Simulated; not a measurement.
A calculation on benzene C6H6 returned equilibrium volume per atom 8.52 Å³/atom, formation enthalpy -0.041 eV/atom (from graphite and H2 gas, static lattice at 0 K, without zero-point or thermal terms, which make the measured one positive).

For reference: equilibrium volume per atom 9.88 Å³/atom (measured, temperature not stated, no zero-point or thermal correction, from a published cell, temperature and pressure not stated; as tabulated in Pia et al. (2024), arXiv:2402.13059).

**Question.** Which level of theory produced these numbers?
A. LDA
B. PBE
C. PBEsol
D. r²SCAN

**Answer.** A, LDA

The others give: PBEsol 10.55 Å³/atom, -0.023 eV/atom; PBE 13.53 Å³/atom, -0.039 eV/atom; r²SCAN 10.12 Å³/atom, -0.029 eV/atom.

Each level is at its own relaxed cell. PBE without dispersion hardly binds the molecules, so its cell is poorly fixed: two relaxations ended at clearly different cells, and its volume and formation enthalpy come from one each.

Caveats: the cell comes from a level without a dispersion term, which matters for the spacing of layers, chains or molecules (PBEsol, PBE, r²SCAN, LDA). The program's density-functional and Hartree–Fock values are scalar-relativistic unless marked +SOC, with PAW data made under PBE.
